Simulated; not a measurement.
ZrS2 (CdI2 type, P-3m1) is relaxed with plane-wave PAW PBE+D3(BJ). What lattice parameters of the conventional cell result?

a = 3.635 Å, c = 5.720 Å.

Give the free coordinates with the occupied sites.

In one choice of origin and axes:

| atom | site | symmetry | x | y | z |
|---|---|---|---|---|---|
| Zr | 1a | -3m. | 0.0000 | 0.0000 | 0.0000 |
| S | 2d | 3m. | 0.3333 | 0.6667 | 0.2553 |

Is it a metal or does it have a gap at this level?

A gap of 0.66 eV, indirect.

Measured, for comparison: gap (eV) 1.70 [fundamental, indirect; temperature not stated; as given in Miłosz Rybak, Tomasz Woźniak, Magdalena Birowska et al., Nanomaterials (2022), arXiv:2210.12074] against 0.66; a (Å) 3.662 [temperature not stated; as given in Torbjörn Björkman, The Journal of Chemical Physics (2014), arXiv:1406.2436] against 3.635; c (Å) 5.805 [temperature not stated; as given in Torbjörn Björkman, The Journal of Chemical Physics (2014), arXiv:1406.2436] against 5.720. The calculation is for a static lattice.

Symmetry was held in the PBE+D3(BJ) relaxation. The run is not spin-polarised. Spin–orbit coupling is left out.

Potentials: the later of the program's two PAW sets.
